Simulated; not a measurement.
We consider GeS (Pnma, No. 62), described by r²SCAN (PAW).

Numerical settings: plane-wave cutoff 560 eV, 16×14×6 k mesh (along the axes of the cell as run), Fermi–Dirac smearing 0.05 eV, scalar-relativistic PAW data made under PBE.

Cell (relaxed at this level):

```yaml
crystal:
  lattice:
    - [3.58884, 0.00000, 0.00000]
    - [0.00000, 4.55003, 0.00000]
    - [0.00000, 0.00000, 10.83250]
  atoms:
    - { symbol: Ge, position: [0.25000, 0.36392, 0.37174] }
    - { symbol: Ge, position: [0.25000, 0.13608, 0.87174] }
    - { symbol: Ge, position: [0.75000, 0.63608, 0.62826] }
    - { symbol: Ge, position: [0.75000, 0.86392, 0.12826] }
    - { symbol: S, position: [0.25000, 0.51290, 0.15538] }
    - { symbol: S, position: [0.25000, 0.98710, 0.65538] }
    - { symbol: S, position: [0.75000, 0.48710, 0.84462] }
    - { symbol: S, position: [0.75000, 0.01290, 0.34462] }
```

Problem. Give the computed bulk modulus B0 and band gap.

Solution. 
- bulk modulus B0 = 18.2 GPa
- band gap = 1.36 eV (on the SCF k mesh)

Measured, for comparison: band gap 1.65 eV (room temperature, not corrected to a static lattice, our sources range from 1.58 to 1.65; as tabulated in Setten et al. (2017), arXiv:1709.07349).

Note: the volume lies 8 % above that of the published cell; the bulk modulus comes from volumes at which shape and atoms were relaxed; the cell has widely spaced layers and the level no dispersion term, so their spacing and the moduli can rest on weak binding.

Spin–orbit coupling is not included.

Static lattice: no zero-point or thermal effects.
